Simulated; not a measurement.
# SiCl2: single points with varied inputs

How do the results and run time of SiCl2 respond when the settings are drawn wide?

Program: an electronic-structure code, Gaussian basis. Level of theory: the settings change from run to run. These are calculated values, not measurements.

## Step 1: The molecule

An earlier r2SCAN-D4 in a triple-zeta def2 set relaxation fixed the geometry.

3 atoms, charge 0, spin multiplicity 1.

Atoms are counted from 1 here; the program's logs count them from 0.

Bond lengths: Si1–Cl2 2.083 Å, Si1–Cl3 2.083 Å. Angles: Cl2–Si1–Cl3 101.5°.

## Step 2: wB97M-V/6-31G*

Options: atoms shaken by 0.03 Å, high accuracy.

Contents of in.yaml:

```yaml
crystal:
  periodic: [false, false, false]
  atoms:
    - {symbol: Si, position_ang: [0.012100, 0.024353, -0.884063]}
    - {symbol: Cl, position_ang: [1.610269, -0.058155, 0.423949]}
    - {symbol: Cl, position_ang: [-1.563661, 0.050225, 0.464946]}
basis:
  gaussian: {orbitals: "6-31G*"}
hamiltonian: {xc: {name: wB97M-V}}
accuracy: high
```

Run with:

```console
dft run in.yaml --threads 4 --pin off --events-out ev --progress --plain --max-ram 3916MiB
```

What it wrote:

```text
Functional definition: wB97M-V
  name "wB97M-V"
  cite "Mardirossian & Head-Gordon, J. Chem. Phys. 144, 214110 (2016) doi:10.1063/1.4952647"
  cite "Becke, J. Chem. Phys. 107, 8554 (1997) doi:10.1063/1.475007"
  cite "Vydrov & Van Voorhis, J. Chem. Phys. 133, 244103 (2010) doi:10.1063/1.3521275"
  # Of w^i u^j: cxij and so on, Table III.
  parameter omega = 0.3/bohr
  parameter cx = 0.15
  parameter cx01 = 1.007
  parameter cx10 = 0.259
  parameter css00 = 0.443
  parameter css04 = -1.437
  parameter css10 = -4.535
  parameter css20 = -3.390
  parameter css43 = 4.278
  parameter cos00 = 1.000
  parameter cos10 = 1.358
  parameter cos20 = 2.924
  parameter cos21 = -8.812
  parameter cos60 = -1.390
  parameter cos61 = 9.142
  parameter b = 6.0
  parameter c = 0.01
  gx(w, u) = 1 - cx + cx01*u + cx10*w
  gss(w, u) = css00 + css04*u^4 + css10*w + css20*w^2 + css43*w^4*u^3
  gos(w, u) = cos00 + cos10*w + (cos20 + cos21*u)*w^2 + (cos60 + cos61*u)*w^6
  exchange = spin_sum(e_x_unif_sr(omega)*gx(b97_w, b97_u_x)) + cx*exact_x_sr(omega) + exact_x_lr(omega)
  correlation = spin_sum(e_c_pw_mod_same_spin*gss(b97_w, b97_u_same))
      + integral(e_c_pw_mod_opposite_spin*gos(b97_w_opposite, b97_u_opposite)) + vv10(b, c)
1061 factors; integrals over basis functions are off by at most 3.3e-9 eV
265 factors; integrals over basis functions are off by at most 2.0e-9 eV
mean field evaluation 1: about -32920.6530 eV, gradient 1.7e1 eV
mean field evaluation 2: about -32921.1407 eV, gradient 1.3e1 eV
mean field evaluation 4: about -32921.6204 eV, gradient 1.7e-1 eV
mean field evaluation 8: about -32921.6445 eV, gradient 1.3e-2 eV
mean field evaluation 16: about -32921.6445 eV, gradient 4.4e-6 eV
mean field -32921.64446446 eV, -1209.8481189769 hartree, gradient 5.4e-8 eV, S^2 0.000000; 0 other end points of the search recorded, 0 dependent functions left out
reference -32921.64446758 eV, -1209.8481190914 hartree; 24, 24 occupied and 33, 33 virtual orbitals, 1061 factors
Total energy: -32921.64446758 eV, -1209.8481190914 hartree
```

Run time: 10 s. Hardware: 4 threads of Arm Neoverse V1, shared host.

## Step 3: PBEsol/def2-SVP

Options: D3(BJ) dispersion.

Contents of in.yaml:

```yaml
crystal:
  periodic: [false, false, false]
  atoms:
    - {symbol: Si, position_ang: [0.005134, -0.007027, -0.879118]}
    - {symbol: Cl, position_ang: [1.610146, -0.019305, 0.449164]}
    - {symbol: Cl, position_ang: [-1.615280, 0.026332, 0.429963]}
basis:
  gaussian: {orbitals: def2-SVP}
hamiltonian: {xc: {name: PBEsol}, dispersion: d3bj}
scf: {omitted_lower_state_checks: [starts]}
```

The command is unchanged.

What it wrote:

```text
Functional definition: PBEsol
  name "PBEsol"
  cite "Perdew et al., Phys. Rev. Lett. 100, 136406 (2008) doi:10.1103/PhysRevLett.100.136406"
  cite "Perdew, Burke & Ernzerhof, Phys. Rev. Lett. 77, 3865 (1996) doi:10.1103/PhysRevLett.77.3865"
  parent pbesol
  exchange = pbesol_x
  correlation = pbesol_c
these checks for a lower state are left out or cut short: starts
586 factors; their error is unknown
mean field evaluation 1: about -32847.9836 eV, gradient 1.2e1 eV
mean field evaluation 2: about -32847.2700 eV, gradient 2.0e1 eV
mean field evaluation 4: about -32848.3864 eV, gradient 4.9e-1 eV
mean field evaluation 8: about -32848.3359 eV, gradient 4.6e-2 eV
mean field -32848.33588975 eV, -1207.1540785465 hartree, gradient 8.4e-6 eV, S^2 0.000000; 0 other end points of the search recorded, 0 dependent functions left out
reference -32848.33591339 eV, -1207.1540794153 hartree; 24, 24 occupied and 30, 30 virtual orbitals, 586 factors
Total energy: -32848.37561456 eV, -1207.1555384062 hartree
Checks for a lower state left out: starts
```

Run time: 0.3 s. Hardware: 4 threads of Arm Neoverse V1, shared host.

## Step 4: HSE06/def2-TZVP

This run has charge +1, multiplicity 2.

in.yaml: that of step 3 with these lines changed.

```diff
@@ -7,4 +7,6 @@
 basis:
-  gaussian: {orbitals: def2-SVP}
-hamiltonian: {xc: {name: PBEsol}, dispersion: d3bj}
+  gaussian: {orbitals: def2-TZVP}
+total_charge: 1
+magnetization: {spin_polarized: true, initial_magnetization: 1}
+hamiltonian: {xc: {name: HSE06}}
 scf: {omitted_lower_state_checks: [starts]}
```

The command is unchanged.

What it wrote:

```text
Functional definition: HSE06
  name "HSE06"
  cite "Heyd, Scuseria & Ernzerhof, J. Chem. Phys. 118, 8207 (2003) doi:10.1063/1.1564060"
  cite "Krukau, Vydrov, Izmaylov & Scuseria, J. Chem. Phys. 125, 224106 (2006) doi:10.1063/1.2404663"
  cite "Heyd & Scuseria, J. Chem. Phys. 120, 7274 (2004) doi:10.1063/1.1668634"
  cite "Ernzerhof & Perdew, J. Chem. Phys. 109, 3313 (1998) doi:10.1063/1.476928"
  cite "Perdew, Burke & Ernzerhof, Phys. Rev. Lett. 77, 3865 (1996) doi:10.1103/PhysRevLett.77.3865"
  parent pbe
  parameter a = 0.25
  parameter omega = 0.11/bohr
  # The whole range is PBE's own exchange, as in plane waves. The composition of these papers is wPBEh.
  exchange = pbe_x - a*pbe_x_sr(omega) + a*exact_x_sr(omega)
  correlation = pbe_c
these checks for a lower state are left out or cut short: starts
804 factors; their error is unknown
47 factors; integrals over basis functions are off by at most 2.3e-6 eV
mean field evaluation 1: about -32899.4294 eV, gradient 2.7e1 eV
mean field evaluation 2: about -32881.6935 eV, gradient 6.0e1 eV
mean field evaluation 4: about -32903.4408 eV, gradient 3.8e0 eV
mean field evaluation 8: about -32903.5200 eV, gradient 1.3e-1 eV
mean field evaluation 16: about -32903.6281 eV, gradient 2.4e-4 eV
mean field -32903.62805538 eV, -1209.1860281552 hartree, gradient 2.7e-5 eV, S^2 0.756935; 0 other end points of the search recorded, 0 dependent functions left out
reference -32903.62808614 eV, -1209.1860292857 hartree; 24, 23 occupied and 87, 88 virtual orbitals, 804 factors
Total energy: -32903.62808614 eV, -1209.1860292857 hartree
Checks for a lower state left out: starts
```

Run time: 2.2 s. Hardware: 4 threads of Arm Neoverse V1, shared host.

⟨S²⟩ 0.757.

## Step 5: wPBEh/pcseg-2

Options: relativity set to scalar.

Contents of in.yaml:

```yaml
crystal:
  periodic: [false, false, false]
  atoms:
    - {symbol: Si, position_ang: [0.005134, -0.007027, -0.879118]}
    - {symbol: Cl, position_ang: [1.610146, -0.019305, 0.449164]}
    - {symbol: Cl, position_ang: [-1.615280, 0.026332, 0.429963]}
basis:
  gaussian: {orbitals: pcseg-2}
hamiltonian: {xc: {name: wPBEh}, pseudopotentials: {relativity: scalar}}
output: {forces: true}
```

Launched as before.

What it wrote:

```text
Functional definition: wPBEh
  name "wPBEh"
  cite "Heyd, Scuseria & Ernzerhof, J. Chem. Phys. 118, 8207 (2003) doi:10.1063/1.1564060"
  cite "Krukau, Vydrov, Izmaylov & Scuseria, J. Chem. Phys. 125, 224106 (2006) doi:10.1063/1.2404663"
  cite "Heyd & Scuseria, J. Chem. Phys. 120, 7274 (2004) doi:10.1063/1.1668634"
  cite "Ernzerhof & Perdew, J. Chem. Phys. 109, 3313 (1998) doi:10.1063/1.476928"
  cite "Perdew, Burke & Ernzerhof, Phys. Rev. Lett. 77, 3865 (1996) doi:10.1103/PhysRevLett.77.3865"
  parent pbe
  parameter a = 0.25
  parameter omega = 0.11/bohr
  exchange = wpbe_x - a*pbe_x_sr(omega) + a*exact_x_sr(omega)
  correlation = pbe_c
841 factors; their error is unknown
47 factors; integrals over basis functions are off by at most 4.7e-7 eV
mean field evaluation 1: about -32998.9315 eV, gradient 1.6e1 eV
mean field evaluation 2: about -32998.6354 eV, gradient 1.9e1 eV
mean field evaluation 4: about -32999.5597 eV, gradient 8.4e-1 eV
mean field evaluation 8: about -32999.7403 eV, gradient 1.7e-1 eV
mean field -32999.74028342 eV, -1212.7180873883 hartree, gradient 1.9e-5 eV, S^2 0.000000; 0 other end points of the search recorded, 0 dependent functions left out
the calculation of the forces begins
reference -32999.74031269 eV, -1212.7180884641 hartree; 24, 24 occupied and 78, 78 virtual orbitals, 841 factors
Total energy: -32999.74031269 eV, -1212.7180884641 hartree
Relativity: scalar
Atom 0 at     0.005134    -0.007027    -0.879118 Å, force    -0.001130     0.001547     0.193514 eV/Å
Atom 1 at     1.610146    -0.019305     0.449164 Å, force    -0.095946     0.000592    -0.097331 eV/Å
Atom 2 at    -1.615280     0.026332     0.429963 Å, force     0.097077    -0.002139    -0.096182 eV/Å
Dipole moment:     0.001424    -0.001949    -0.243893 e Å
```

It took 1.2 s on 4 threads of Arm Neoverse V1, shared host.

Largest force 0.194 eV/Å, dipole 1.17 D.

## Step 6: All runs side by side

| level | charge | multiplicity | geometry | functions | energy (eV) | time |
| --- | --- | --- | --- | --- | --- | --- |
| wB97M-V/6-31G* | 0 | 1 | shaken | 57 | -32921.644 | 10 s |
| PBEsol/def2-SVP | 0 | 1 | relaxed | 54 | -32848.376 | 0.3 s |
| HSE06/def2-TZVP | 1 | 2 | relaxed | 111 | -32903.628 | 2.2 s |
| wPBEh/pcseg-2 | 0 | 1 | relaxed | 102 | -32999.740 | 1.2 s |

## Step 7: Summary of results

| quantity | value |
| --- | --- |
| runs | 4 |
| quickest | PBEsol/def2-SVP, 0.3 s |
| slowest | wB97M-V/6-31G*, 10 s |
| spread of total energies, same state and geometry | 151.4 eV |

In words: wB97M-V/6-31G* took 33 times as long as PBEsol/def2-SVP. The jobs differ in tasks and options as well as level. Total energies at one charge and spin differ by 151 eV between levels, so only differences within one level mean anything. Some of these runs are scalar-relativistic and others not, which shifts the totals of all-electron atoms past neon by several eV an atom and more; core potentials, where a basis has them, take the core out of the total altogether. At the r2SCAN-D4/def2-TZVP geometry and in the same state, the sound runs without point charges leave forces up to 0.19 eV/Å (wPBEh/pcseg-2).
